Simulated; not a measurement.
Task: Al₂Se₃ in space group Cc (No. 9; Pearson symbol mS20) is relaxed with DFT-PBE with PAW potentials. What lattice parameters of the conventional cell result?

Result: a = 11.954 Å, b = 6.842 Å, c = 7.432 Å, β = 121.0°.

Task: Give the free coordinates with the occupied sites.

Result: In one choice of origin and axes:

```csv
atom,site,symmetry,x,y,z
Al,4a,1,0.4588,0.0964,0.3706
Al,4a,1,0.2996,0.5644,0.3835
Se,4a,1,0.0015,0.0895,0.0131
Se,4a,1,0.3283,0.0864,0.9851
Se,4a,1,0.1619,0.4097,0.4976
```

Task: Is it a metal or does it have a gap at this level?

Result: A gap of 1.80 eV.

Measured, for comparison: gap (eV) 3.10 [compiled measured gap; temperature not stated; as given in Manish Kothakonda, Aaron D. Kaplan, Eric B. Isaacs et al., ACS Materials Au (2022), arXiv:2208.02841] against 1.80 (no spin–orbit coupling). The calculation is for a static lattice.

The workflow started from a Materials Project entry (that database holds measured and hypothetical structures alike); the Crystallography Open Database files this formula in space group No. 9, but the cells were not matched. Whether it is the stable phase at ambient conditions was not checked. The cell was relaxed with PBE under the symmetry of its start; its stability against distortions is not shown here. Spin–orbit coupling is left out wherever it is not named.

Potentials: the later of the program's two PAW sets.
